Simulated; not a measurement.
Results of PBEsol+SOC (PAW) for zinc-blende ZnTe.

Numerical settings: plane-wave cutoff 520 eV, 10×10×10 k mesh, Fermi–Dirac smearing 0.01 eV, PAW data made under PBE.

The direct gap at Γ against volume; x = 100 ln(V/27.929 Å³). One gap is withheld.

| V (Å³/atom) | x | gap (eV) |
|---|---|---|
| 26.253 | -6.19 | 1.251 |
| 26.812 | -4.08 | 1.148 |
| 27.370 | -2.02 | 1.049 |
| 27.929 | 0.00 | 0.954 |
| 28.487 | 1.98 | 0.862 |
| 29.046 | 3.92 | 0.774 |
| 29.604 | 5.82 | ? |

### Question
Fit a straight line to the rows shown, give the volume deformation potential and predict the withheld gap.

### Answer
Means of the 6 rows: x̄ = -1.065, ȳ = 1.0063 eV. Σ(x − x̄)(y − ȳ) = -3.3752 and Σ(x − x̄)² = 71.524, so the slope is -0.0472 eV per unit of x, and dE_g/d ln V = -4.7 eV. At x = 5.82: 1.0063 + (-0.0472) × (5.82 − (-1.065)) = 0.681 eV. The run gives 0.690 eV, 0.009 eV above the line, as the curve bends the same way over all rows.

Measured, for comparison: band gap 2.43 eV (zero-point renormalisation of 40 meV (experimental, the table's column) added back here, direct; inputs from Miglio et al. (2020), arXiv:2011.12765). Computed (rounded) less measured: band gap -1.48 eV.
